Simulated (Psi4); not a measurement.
# C2H3Cl (SMILES C=CCl): SVWN5/def2-SVPD

What is the vertical singlet–triplet gap of C2H3Cl at SVWN5/def2-SVPD? Input form: a Python script.

The calculation is run with Psi4 1.11.

4 further runs of the same task are left out: 4 that didn't finish.

**Measured values to compare with.**

From NIST CCCBDB, for the gas: dipole moment 1.45 D.

How close the calculation comes is told below.

## 1. The system as given

The species is C2H3Cl (6 atoms), meant as a singlet with charge 0. SMILES: `C=CCl`. The coordinates come from a PBE0-D4/def2-TZVP relaxation.

Bond lengths: C1–C2 1.320 Å, C2–Cl3 1.721 Å, C1–H4 1.083 Å, C1–H5 1.083 Å, C2–H6 1.083 Å. Angles: C1–C2–Cl3 123.5°, C1–C2–H6 123.6°, Cl3–C2–H6 112.9°, C2–C1–H4 122.1°, C2–C1–H5 119.4°, H4–C1–H5 118.4°.

## 2. Energy and gradient at SVWN5/def2-SVPD

Input file c2h3cl.py:

```python
import psi4

psi4.set_memory('2200 MB')
psi4.set_num_threads(1)
psi4.core.set_output_file('run.log', False)

geom = psi4.geometry("""
0 1
C
C 1 1.319779
Cl 2 1.721017 1 123.46044
H 1 1.082566 2 122.14562 3 -0.00024
H 1 1.083171 4 118.42509 2 179.9989
H 2 1.082525 1 123.63359 4 -179.99932
units angstrom
symmetry c1
no_reorient
no_com
""")

psi4.set_options({
    'basis': 'def2-SVPD',
    'puream': True,
    'e_convergence': 1e-09,
    'd_convergence': 1e-08,
    'scf_type': 'pk',
    'dft_radial_points': 99,
    'dft_spherical_points': 590,
})

energy_value, wavefunction = psi4.gradient("scf", dft_functional={"name": "SVWN5", "x_functionals": {"LDA_X": {}}, "c_functionals": {"LDA_C_VWN": {}}}, return_wfn=True)
print('gradient / Eh bohr^-1')
print(energy_value.np.round(6))
print(f'energy = {wavefunction.energy():.10f} Eh')
```

On the command line:

```sh
$ python c2h3cl.py
```

run.log:

```text
[...]
  Running in c1 symmetry.
[...]
  Nuclear repulsion =   89.268856989298484
[...]
  Multiplicity = 1
[...]
  Nalpha       = 16
  Nbeta        = 16
[...]
    Number of basis functions: 91
[...]
   @RKS iter   1:  -535.40762475732345    1.30768e-01   8.91992e-03 ADIIS/DIIS
[...]
   @RKS iter  11:  -535.77646912622026   -7.35554e-11   7.90581e-09 DIIS
[...]
    Orbital Energies [Eh]
    ---------------------
    Doubly Occupied:
       1A   -100.301643     2A     -9.853264     3A     -9.802015
       4A     -9.159342     5A     -7.026316     6A     -7.015519
       7A     -7.014568     8A     -0.809167     9A     -0.678698
      10A     -0.526457    11A     -0.450433    12A     -0.414848
      13A     -0.348742    14A     -0.341991    15A     -0.282381
      16A     -0.243659
[...]
  @RKS Final Energy:  -535.77646912622026
   => Energetics <=
    Nuclear Repulsion Energy =             89.2688569892984845
    One-Electron Energy =                -915.8031477408443379
    Two-Electron Energy =                 328.6314102539582791
    DFT Exchange-Correlation Energy =     -37.8735886286327101
    Empirical Dispersion Energy =           0.0000000000000000
    VV10 Nonlocal Energy =                  0.0000000000000000
    Total Energy =                       -535.7764691262202632
[...]
 Multipole Moments:
 ------------------------------------------------------------------------------------
     Multipole            Electronic (a.u.)      Nuclear  (a.u.)        Total (a.u.)
 ------------------------------------------------------------------------------------
 L = 1.  Multiply by 2.5417464519 to convert [e a0] to [Debye]
 Dipole X            :         -0.0000026            0.0000034            0.0000007
 Dipole Y            :         -3.2593055            3.6921792            0.4328738
 Dipole Z            :          3.9306493           -4.2536472           -0.3229979
 Magnitude           :                                                    0.5400994
[...]
  -Total Gradient:
     Atom            X                  Y                   Z
    ------   -----------------  -----------------  -----------------
       1       -0.000001078597     0.000070724001     0.000974404482
       2        0.000001033114     0.009060718776    -0.004126501724
       3        0.000000087060     0.001940265459    -0.001447468527
       4       -0.000000100648     0.010839704243     0.006512206503
       5        0.000000617099    -0.010833225237     0.005785279841
       6       -0.000000557909    -0.011080469235    -0.007703888037
[...]
```

The script printed:

```text
gradient / Eh bohr^-1
[[-1.0000e-06  7.1000e-05  9.7400e-04]
 [ 1.0000e-06  9.0610e-03 -4.1270e-03]
 [ 0.0000e+00  1.9400e-03 -1.4470e-03]
 [-0.0000e+00  1.0840e-02  6.5120e-03]
 [ 1.0000e-06 -1.0833e-02  5.7850e-03]
 [-1.0000e-06 -1.1080e-02 -7.7040e-03]]
energy = -535.7764691262 Eh
```

Run time: 26 s. Hardware: 1 thread of Intel Xeon at 2.50GHz (Skylake/Cascade Lake), shared host; peak memory 0.56 GiB.

## 3. The triplet at the same level

Input file run.py:

```python
import psi4

psi4.set_memory(2200000000)
psi4.set_num_threads(1)
psi4.core.set_output_file('run.log', False)

mol = psi4.geometry("""
0 3
C     -0.87278891     0.38176247    -1.01890253
C      0.71520465    -0.02184523     0.86139386
Cl     1.69580243    -2.98489800     1.77566226
H     -1.66872265    -1.14844326    -2.11893101
H     -1.40726015     2.30076045    -1.48961441
H      1.53778353     1.47266357     1.99037294
units au
symmetry c1
""")

psi4.set_options({
    'basis': 'def2-SVPD',
    'reference': 'uks',
    'puream': True,
    'e_convergence': 1e-09,
    'd_convergence': 1e-08,
    'scf_type': 'pk',
    'dft_radial_points': 99,
    'dft_spherical_points': 590,
    'maxiter': 100,
})

energy_value, wavefunction = psi4.gradient("scf", dft_functional={"name": "SVWN5", "x_functionals": {"LDA_X": {}}, "c_functionals": {"LDA_C_VWN": {}}}, return_wfn=True)
psi4.oeprop(wavefunction, "LOWDIN_CHARGES", "QUADRUPOLE", "DIPOLE", title="SCF")
print('gradient / Eh bohr^-1')
print(energy_value.np.round(6))
print(f'energy = {wavefunction.energy():.10f} Eh')
```

On the command line:

```sh
$ python run.py
```

run.log:

```text
[...]
  Running in c1 symmetry.
[...]
  Nuclear repulsion =   89.268857002552181
[...]
  Multiplicity = 3
[...]
  Nalpha       = 17
  Nbeta        = 15
[...]
    Number of basis functions: 91
[...]
   @UKS iter   1:  -534.77968001129909    7.58713e-01   1.23126e-02 ADIIS/DIIS
[...]
   @UKS iter  14:  -535.61116635512883   -3.41061e-12   3.97610e-09 DIIS
[...]
   @S^2 Observed:                2.003430638E+00
[...]
  @UKS Final Energy:  -535.61116635512883
   => Energetics <=
    Nuclear Repulsion Energy =             89.2688570025521813
    One-Electron Energy =                -915.2609595145463572
    Two-Electron Energy =                 328.2734544092163560
    DFT Exchange-Correlation Energy =     -37.8925182523510031
    Empirical Dispersion Energy =           0.0000000000000000
    VV10 Nonlocal Energy =                  0.0000000000000000
    Total Energy =                       -535.6111663551288302
[...]
  -Total Gradient:
     Atom            X                  Y                   Z
    ------   -----------------  -----------------  -----------------
       1        0.105543732667    -0.016391786061     0.125920044666
       2       -0.117653869736     0.037192790220    -0.138647300425
       3        0.008083747139    -0.012616590586     0.008611521153
       4        0.006000806752     0.006991640792     0.007879458619
       5        0.004517199930    -0.009560510175     0.004584409734
       6       -0.006495481960    -0.005616823980    -0.008352916352
[...]
 Multipole Moments:
 ------------------------------------------------------------------------------------
     Multipole            Electronic (a.u.)      Nuclear  (a.u.)        Total (a.u.)
 ------------------------------------------------------------------------------------
 L = 1.  Multiply by 2.5417464519 to convert [e a0] to [Debye]
 Dipole X            :          2.4558190           -2.4890928           -0.0332737
 Dipole Y            :         -4.0698189            4.3255982            0.2557793
 Dipole Z            :          2.5944768           -2.6113827           -0.0169059
 Magnitude           :                                                    0.2584880
 L = 2.  Multiply by 1.3450342976 to convert [e a0^2] to [Debye ang]
 Quadrupole XX       :        -61.9889844           42.1615156          -19.8274687
 Quadrupole XY       :         49.5206947          -49.6997333           -0.1790385
[...]
```

On the terminal:

```text
gradient / Eh bohr^-1
[[ 0.105544 -0.016392  0.12592 ]
 [-0.117654  0.037193 -0.138647]
 [ 0.008084 -0.012617  0.008612]
 [ 0.006001  0.006992  0.007879]
 [ 0.004517 -0.009561  0.004584]
 [-0.006495 -0.005617 -0.008353]]
energy = -535.6111663551 Eh
```

It took 42 s on 1 thread of Intel Xeon at 2.50GHz (Skylake/Cascade Lake), shared host; peak memory 0.56 GiB.

## 4. Summary of results

Level: SVWN5/def2-SVPD.

| quantity | value |
| --- | --- |
| singlet: total energy | -535.77647 Eh |
| singlet: dipole moment | 1.37 D |
| singlet: HOMO energy | -6.63 eV |
| singlet: LUMO energy | -1.55 eV |
| singlet: HOMO–LUMO gap | 5.08 eV |
| singlet: largest force on an atom | 0.694 eV/Å |
| triplet: total energy | -535.61117 Eh |
| triplet: dipole moment | 0.66 D |
| triplet: HOMO energy (highest over α and β) | -2.28 eV |
| triplet: ⟨S²⟩ | 2.003 |
| triplet: largest force on an atom | 9.544 eV/Å |
| vertical energy of the triplet above the singlet | 4.498 eV |

At this shape the triplet lies 4.50 eV (434 kJ/mol) above the singlet. The largest force (singlet) is 0.69 eV/Å: the shape isn't a stationary point for this species at this level. At SVWN5/def2-SVPD: Experiment gives 1.45 D for the dipole moment (NIST CCCBDB), so the computed value is 0.08 D (5 %) too low.
